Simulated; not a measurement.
A calculation on rock-salt NaI returned lattice constant a 6.441 Å, bulk modulus 17.4 GPa, cohesive energy 2.64 eV/atom, formation enthalpy -1.559 eV/atom.

For reference: lattice constant a 6.409 Å (measured, low temperature, zero-point motion not removed; as tabulated in Doll and Stoll (1998), arXiv:cond-mat/9801031); bulk modulus 17.9 GPa (measured, 4 K, zero-point motion not removed; as tabulated in Doll and Stoll (1998), arXiv:cond-mat/9801031); formation enthalpy -1.492 eV/atom (measured, 298 K, copied from a table, unchecked, no zero-point or thermal correction; as tabulated in NASA TM-4513).

Q: Which level of theory produced these numbers?
(A) PBEsol-D3(BJ)
(B) r²SCAN0
(C) r²SCAN-D4
(D) RPBE

A: B, r²SCAN0

The others give: r²SCAN-D4 6.429 Å, 17.9 GPa, 2.71 eV/atom, -1.481 eV/atom; PBEsol-D3(BJ) 6.254 Å, 20.7 GPa, 2.89 eV/atom, -1.280 eV/atom; RPBE 6.703 Å, 12.3 GPa, 2.32 eV/atom, -1.269 eV/atom.

Unless a cell is named, each level is at its own relaxed cell (PBEsol-D3(BJ) 30.58, r²SCAN-D4 33.21, r²SCAN0 33.41, RPBE 37.65 Å³/atom).

Caveats: an element that serves as reference has a cell well above its measured volume (RPBE); the cell is over a tenth larger than the published one: the level's own overestimate (RPBE). The program's density-functional and Hartree–Fock values are scalar-relativistic unless marked +SOC, with PAW data made under PBE.
